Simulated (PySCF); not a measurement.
# From one method to the next for S2⁺, part 2 of 3

PySCF 2.14.0; each run moves one setting of the base script, with the edits that it forces. Earlier steps stand in the parts before.

## 5. Population analysis

Run 3 changes step after the SCF: casci → analyze.

input.py reads:

```python
from pyscf import gto, scf

mol = gto.M(
    atom='S 0 0 0; S 0 0 1.863',
    basis='pcseg-1',
    charge=1,
    spin=1,
    verbose=4,
)
mf = scf.ROHF(mol)
mf.kernel()
mf.analyze()
print('orbital energies (hartree):', mf.mo_energy[..., max(0, mol.nelec[1]-3):mol.nelec[0]+3].round(4))
```

Started as:

```bash
$ python input.py
```

Log:

```text
[... 36 set-up lines left out, the same as in an earlier log ...]
init E= -795.104190371759

WARN: HOMO -0.179685132007061 >= LUMO -0.179685132007056

cycle= 1 E= -794.577575340421  delta_E= 0.527  |g|= 0.363  |ddm|= 1.55
  HOMO = -0.529979116445269  LUMO = -0.384593107759454  gap/eV = 3.95615
cycle= 2 E= -794.631523498924  delta_E= -0.0539  |g|= 0.108  |ddm|= 0.625
  HOMO = -0.465937676131546  LUMO = -0.323440016414457  gap/eV = 3.87756
cycle= 3 E= -794.63521269446  delta_E= -0.00369  |g|= 0.0136  |ddm|= 0.125
  HOMO = -0.462146240980827  LUMO = -0.318445642691331  gap/eV = 3.91029
cycle= 4 E= -794.635307117256  delta_E= -9.44e-05  |g|= 0.00312  |ddm|= 0.0231
  HOMO = -0.46284890179003  LUMO = -0.318745730634484  gap/eV = 3.92125
cycle= 5 E= -794.635313016592  delta_E= -5.9e-06  |g|= 0.000361  |ddm|= 0.00575
  HOMO = -0.462909640157414  LUMO = -0.318777132670889  gap/eV = 3.92205
cycle= 6 E= -794.63531309582  delta_E= -7.92e-08  |g|= 4.21e-05  |ddm|= 0.000591
  HOMO = -0.462912798023231  LUMO = -0.318781329113964  gap/eV = 3.92202
cycle= 7 E= -794.635313097048  delta_E= -1.23e-09  |g|= 6.02e-06  |ddm|= 8.6e-05
  HOMO = -0.462913042723402  LUMO = -0.318782058394831  gap/eV = 3.92200
cycle= 8 E= -794.635313097074  delta_E= -2.61e-11  |g|= 6.19e-07  |ddm|= 1.43e-05
  HOMO = -0.462913104913191  LUMO = -0.318782064403914  gap/eV = 3.92201
Extra cycle  E= -794.635313097074  delta_E= 2.27e-13  |g|= 2.06e-07  |ddm|= 1.13e-06
converged SCF energy = -794.635313097074
**** SCF Summaries ****
Total Energy =                        -794.635313097073549
Nuclear Repulsion Energy =              72.715709068985518
One-electron Energy =                -1233.699057393082967
Two-electron Energy =                  366.348035227023900
Two-electron Coulomb Energy =          416.009391002398786
DFT Exchange-Correlation Energy =      -49.661355775374886
HOMO-LUMO gap [eV] =                     3.922005380762189
**** MO energy ****
                Roothaan           | alpha              | beta
MO #1   energy= -92.3153039622185  | -92.3180002605945  | -92.3126076638427  occ= 2
MO #2   energy= -92.3152991497802  | -92.317994185751   | -92.312604113809   occ= 2
MO #3   energy= -9.3276481771749   | -9.33020987842545  | -9.32508647592436  occ= 2
MO #4   energy= -9.32712776452598  | -9.32972758010873  | -9.32452794894325  occ= 2
MO #5   energy= -7.01830327689689  | -7.01953266207857  | -7.01707389171524  occ= 2
MO #6   energy= -7.0171500596694   | -7.01838251366617  | -7.01591760567263  occ= 2
MO #7   energy= -7.01703190592967  | -7.01826463551887  | -7.0157991763405   occ= 2
MO #8   energy= -7.01690559308781  | -7.01814076409346  | -7.01567042208217  occ= 2
MO #9   energy= -7.01501103089338  | -7.02690876029917  | -7.00311330148756  occ= 2
MO #10  energy= -7.01489898187306  | -7.02681189320176  | -7.00298607053816  occ= 2
MO #11  energy= -1.39496180775275  | -1.41132268498242  | -1.37860093052308  occ= 2
MO #12  energy= -1.07775205766864  | -1.11001189908409  | -1.04549221625319  occ= 2
MO #13  energy= -0.81141319674864  | -0.824577063695433 | -0.798249329801846 occ= 2
MO #14  energy= -0.766114923833029 | -0.825434877049035 | -0.70679497061702  occ= 2
MO #15  energy= -0.742280865842212 | -0.748138265602072 | -0.736423466082354 occ= 2
MO #16  energy= -0.462913104913191 | -0.648581742059434 | -0.277244473283764 occ= 1
MO #17  energy= -0.318782064403914 | -0.326294962354408 | -0.311269166453418 occ= 0
MO #18  energy= -0.104360500503838 | -0.112856827065823 | -0.0958641739418544 occ= 0
MO #19  energy= 0.0855094446175215 | 0.0823729758554793 | 0.0886459133795706 occ= 0
MO #20  energy= 0.168604713594647  | 0.167034919430618  | 0.170174507758675  occ= 0
MO #21  energy= 0.175075094802565  | 0.164033814018607  | 0.186116375586486  occ= 0
MO #22  energy= 0.196155092298387  | 0.191164245734251  | 0.20114593886252   occ= 0
MO #23  energy= 0.207282508143278  | 0.202585880508146  | 0.211979135778426  occ= 0
MO #24  energy= 0.239112561859273  | 0.222654270775232  | 0.255570858507316  occ= 0
MO #25  energy= 0.243383090084416  | 0.241107103748447  | 0.245659076420422  occ= 0
MO #26  energy= 0.398545578415464  | 0.368130268517278  | 0.428960888313649  occ= 0
MO #27  energy= 0.400191671212684  | 0.396490202675406  | 0.403893139749962  occ= 0
MO #28  energy= 0.492394804069624  | 0.485311351836125  | 0.499478256303143  occ= 0
MO #29  energy= 0.525016757879563  | 0.505534313148452  | 0.544499202610672  occ= 0
MO #30  energy= 0.525033084880688  | 0.505304647436265  | 0.544761522325111  occ= 0
MO #31  energy= 0.643292568804556  | 0.618916609723873  | 0.667668527885236  occ= 0
MO #32  energy= 0.643297627496808  | 0.619137552764078  | 0.667457702229534  occ= 0
MO #33  energy= 0.698058736323864  | 0.688574257468553  | 0.707543215179174  occ= 0
MO #34  energy= 0.876321443743942  | 0.872996115642718  | 0.879646771845165  occ= 0
MO #35  energy= 0.884021171888864  | 0.862388493779579  | 0.905653849944787  occ= 0
MO #36  energy= 1.24054594100602   | 1.23371410327311   | 1.24737777873893   occ= 0
 ** Mulliken pop on meta-lowdin orthogonal AOs  **
 ** Mulliken pop  **
pop of  0 S 1s            2.00000
pop of  0 S 2s            1.99999
pop of  0 S 3s            1.82489
pop of  0 S 4s            0.00685
pop of  0 S 2px           1.99998
pop of  0 S 2py           1.99996
pop of  0 S 2pz           1.99998
pop of  0 S 3px           1.46016
pop of  0 S 3py           1.00444
pop of  0 S 3pz           1.12739
pop of  0 S 4px           0.00561
pop of  0 S 4py           0.00326
pop of  0 S 4pz           0.02132
pop of  0 S 3dxy          0.00000
pop of  0 S 3dyz          0.01559
pop of  0 S 3dz^2         0.01956
pop of  0 S 3dxz          0.01100
pop of  0 S 3dx2-y2       0.00001
pop of  1 S 1s            2.00000
pop of  1 S 2s            1.99999
pop of  1 S 3s            1.82489
pop of  1 S 4s            0.00685
pop of  1 S 2px           1.99998
pop of  1 S 2py           1.99996
pop of  1 S 2pz           1.99998
pop of  1 S 3px           1.46016
pop of  1 S 3py           1.00444
pop of  1 S 3pz           1.12739
pop of  1 S 4px           0.00561
pop of  1 S 4py           0.00326
pop of  1 S 4pz           0.02132
pop of  1 S 3dxy          0.00000
pop of  1 S 3dyz          0.01559
pop of  1 S 3dz^2         0.01956
pop of  1 S 3dxz          0.01100
pop of  1 S 3dx2-y2       0.00001
 ** Mulliken atomic charges  **
charge of    0S =      0.50000
charge of    1S =      0.50000

WARN: System has nonzero charge 1; the dipole moment is origin-dependent.
Location of origin: [0. 0. 0.]

Dipole moment(X, Y, Z, Debye):  0.00000,  0.00000,  4.47419
orbital energies (hartree): [-0.8114 -0.7661 -0.7423 -0.4629 -0.3188 -0.1044  0.0855]
```

Run time: 0.71 s. Hardware: 1 thread, shared host.

This run: E(SCF) = -794.635313 Eh (no change), 8 cycles.

## 6. X3lyp (ROKS)

Run 4 changes functional: none (Hartree–Fock) → x3lyp; SCF type: ROHF → ROKS; step after the SCF: casci → analyze.

input.py reads:

```python
from pyscf import gto, dft

mol = gto.M(
    atom='S 0 0 0; S 0 0 1.863',
    basis='pcseg-1',
    charge=1,
    spin=1,
    verbose=4,
)
mf = dft.ROKS(mol, xc='x3lyp')
mf.kernel()
mf.analyze()
print('orbital energies (hartree):', mf.mo_energy[..., max(0, mol.nelec[1]-3):mol.nelec[0]+3].round(4))
```

Started as:

```bash
$ python input.py
```

Log:

```text
[... 20 set-up lines left out, the same as in an earlier log ...]
******** <class 'pyscf.dft.roks.ROKS'> ********
method = ROKS
[... 13 set-up lines left out, the same as in an earlier log ...]
XC library pyscf.dft.libxc version 7.0.0
    S. Lehtola, C. Steigemann, M. J.T. Oliveira, and M. A.L. Marques.,  SoftwareX 7, 1–5 (2018)
XC functionals = x3lyp
    X. Xu and W. A. Goddard.,  Proc. Natl. Acad. Sci. U. S. A. 101, 2673 (2004)
radial grids:
    Treutler-Ahlrichs [JCP 102, 346 (1995); DOI:10.1063/1.469408] (M4) radial grids
[... 1 set-up line left out, the same as in an earlier log ...]
becke partition: Becke, JCP 88, 2547 (1988); DOI:10.1063/1.454033
pruning grids: <function nwchem_prune>
grids dens level: 3
symmetrized grids: False
atomic radii adjust function: <function treutler_atomic_radii_adjust>
small_rho_cutoff = 0
[... 1 set-up line left out, the same as in an earlier log ...]
tot grids = 37760
init E= -796.476157459916

WARN: HOMO -0.205990206821847 >= LUMO -0.205990206821842

cycle= 1 E= -795.896996598589  delta_E= 0.579  |g|= 0.239  |ddm|= 1.58
  HOMO = -0.522766840288622  LUMO = -0.500885905418238  gap/eV = 0.59541
cycle= 2 E= -795.914496515781  delta_E= -0.0175  |g|= 0.147  |ddm|= 0.617
  HOMO = -0.475579929473907  LUMO = -0.45499700399295  gap/eV = 0.56009
cycle= 3 E= -795.922442281722  delta_E= -0.00795  |g|= 0.0198  |ddm|= 0.212
  HOMO = -0.472584039419951  LUMO = -0.451917285929299  gap/eV = 0.56237
cycle= 4 E= -795.922572654681  delta_E= -0.00013  |g|= 0.00201  |ddm|= 0.0232
  HOMO = -0.472284914313721  LUMO = -0.451529935922339  gap/eV = 0.56477
cycle= 5 E= -795.922574008665  delta_E= -1.35e-06  |g|= 4.22e-05  |ddm|= 0.002
  HOMO = -0.472295884670251  LUMO = -0.451538670021988  gap/eV = 0.56483
cycle= 6 E= -795.922574009837  delta_E= -1.17e-09  |g|= 1.86e-06  |ddm|= 9.66e-05
  HOMO = -0.472295760299955  LUMO = -0.451538847200728  gap/eV = 0.56482
cycle= 7 E= -795.922574009839  delta_E= -2.27e-12  |g|= 1.1e-07  |ddm|= 3.74e-06
  HOMO = -0.472295827445617  LUMO = -0.451538895911739  gap/eV = 0.56482
Extra cycle  E= -795.922574009839  delta_E= 2.27e-13  |g|= 4.89e-08  |ddm|= 9.72e-07
converged SCF energy = -795.922574009839
**** SCF Summaries ****
Total Energy =                        -795.922574009838854
Nuclear Repulsion Energy =              72.715709068985518
One-electron Energy =                -1234.245904893498619
Two-electron Energy =                  365.607621814674303
Two-electron Coulomb Energy =          416.559662695879808
DFT Exchange-Correlation Energy =      -50.952040881205534
HOMO-LUMO gap [eV] =                     0.564824876559060
**** MO energy ****
                Roothaan           | alpha              | beta
MO #1   energy= -89.2939765406706  | -89.2957034221819  | -89.2922496591595  occ= 2
MO #2   energy= -89.2939566766575  | -89.2956831926138  | -89.2922301607006  occ= 2
MO #3   energy= -8.32718705886656  | -8.32875929043546  | -8.32561482729764  occ= 2
MO #4   energy= -8.32691039184839  | -8.32849203672415  | -8.32532874697262  occ= 2
MO #5   energy= -6.28879023770055  | -6.28968925673185  | -6.28789121866924  occ= 2
MO #6   energy= -6.28870974202848  | -6.28960958136149  | -6.28780990269545  occ= 2
MO #7   energy= -6.28719764830472  | -6.28809750178351  | -6.28629779482595  occ= 2
MO #8   energy= -6.28621211808569  | -6.28711309624494  | -6.28531113992645  occ= 2
MO #9   energy= -6.2811114139031   | -6.28675439963287  | -6.27546842817333  occ= 2
MO #10  energy= -6.28103246981354  | -6.28667931377991  | -6.27538562584663  occ= 2
MO #11  energy= -1.14950960147875  | -1.15691464819546  | -1.14210455476203  occ= 2
MO #12  energy= -0.900302707543731 | -0.914433470797393 | -0.886171944290056 occ= 2
MO #13  energy= -0.687024815634147 | -0.694003788582266 | -0.680045842686026 occ= 2
MO #14  energy= -0.654629611980165 | -0.658400424868968 | -0.650858799091358 occ= 2
MO #15  energy= -0.64846066995646  | -0.671569019997084 | -0.62535231991583  occ= 2
MO #16  energy= -0.472295827445617 | -0.525778290344386 | -0.418813363833173 occ= 1
MO #17  energy= -0.451538895911739 | -0.45641689061239  | -0.446660901211103 occ= 0
MO #18  energy= -0.254599717216596 | -0.259850624355176 | -0.24934881007802  occ= 0
MO #19  energy= -0.0578596043984623 | -0.0600682675723408 | -0.0556509412245834 occ= 0
MO #20  energy= 0.0235953818027509 | 0.0226767730853161 | 0.0245139905201853 occ= 0
MO #21  energy= 0.032257692911801  | 0.0266916967886456 | 0.037823689034954  occ= 0
MO #22  energy= 0.0362502943198709 | 0.034191569272913  | 0.0383090193668306 occ= 0
MO #23  energy= 0.0558065408801369 | 0.052721721952652  | 0.0588913598076245 occ= 0
MO #24  energy= 0.0878338993604069 | 0.0865460702790082 | 0.089121728441765  occ= 0
MO #25  energy= 0.0935927972924991 | 0.0857463991120173 | 0.101439194820243  occ= 0
MO #26  energy= 0.176337183980123  | 0.173667096075727  | 0.179007271884517  occ= 0
MO #27  energy= 0.185529766658581  | 0.169737310538193  | 0.201322222778969  occ= 0
MO #28  energy= 0.296481778555693  | 0.282641989130093  | 0.310321567981293  occ= 0
MO #29  energy= 0.296998023872486  | 0.2839366331787    | 0.310059414566273  occ= 0
MO #30  energy= 0.314283810650615  | 0.309322131392847  | 0.319245489908414  occ= 0
MO #31  energy= 0.396072039772226  | 0.380652466913502  | 0.411491612630949  occ= 0
MO #32  energy= 0.396701380905858  | 0.381802039690914  | 0.4116007221208    occ= 0
MO #33  energy= 0.457947758789636  | 0.451675447548245  | 0.464220070031029  occ= 0
MO #34  energy= 0.607895158375619  | 0.605226479780055  | 0.610563836971205  occ= 0
MO #35  energy= 0.61892576756322   | 0.604712318271636  | 0.633139216793327  occ= 0
MO #36  energy= 0.948417247727148  | 0.942738862258598  | 0.954095633195708  occ= 0
 ** Mulliken pop on meta-lowdin orthogonal AOs  **
 ** Mulliken pop  **
pop of  0 S 1s            2.00000
pop of  0 S 2s            1.99988
pop of  0 S 3s            1.84695
pop of  0 S 4s            0.00836
pop of  0 S 2px           1.99992
pop of  0 S 2py           1.99986
pop of  0 S 2pz           1.99990
pop of  0 S 3px           1.44304
pop of  0 S 3py           1.01959
pop of  0 S 3pz           1.10544
pop of  0 S 4px           0.00814
pop of  0 S 4py           0.00779
pop of  0 S 4pz           0.02335
pop of  0 S 3dxy          0.00002
pop of  0 S 3dyz          0.01103
pop of  0 S 3dz^2         0.01605
pop of  0 S 3dxz          0.01064
pop of  0 S 3dx2-y2       0.00005
pop of  1 S 1s            2.00000
pop of  1 S 2s            1.99988
pop of  1 S 3s            1.84695
pop of  1 S 4s            0.00836
pop of  1 S 2px           1.99992
pop of  1 S 2py           1.99986
pop of  1 S 2pz           1.99990
pop of  1 S 3px           1.44304
pop of  1 S 3py           1.01959
pop of  1 S 3pz           1.10544
pop of  1 S 4px           0.00814
pop of  1 S 4py           0.00779
pop of  1 S 4pz           0.02335
pop of  1 S 3dxy          0.00002
pop of  1 S 3dyz          0.01103
pop of  1 S 3dz^2         0.01605
pop of  1 S 3dxz          0.01064
pop of  1 S 3dx2-y2       0.00005
 ** Mulliken atomic charges  **
charge of    0S =      0.50000
charge of    1S =      0.50000

WARN: System has nonzero charge 1; the dipole moment is origin-dependent.
Location of origin: [0. 0. 0.]

Dipole moment(X, Y, Z, Debye):  0.00000, -0.00000,  4.47419
orbital energies (hartree): [-0.687  -0.6546 -0.6485 -0.4723 -0.4515 -0.2546 -0.0579]
```

Wall time 1.9 s (1 thread, shared host).

Result: E(SCF) = -795.922574 Eh, 7 cycles.

[end of part 2 of 3]
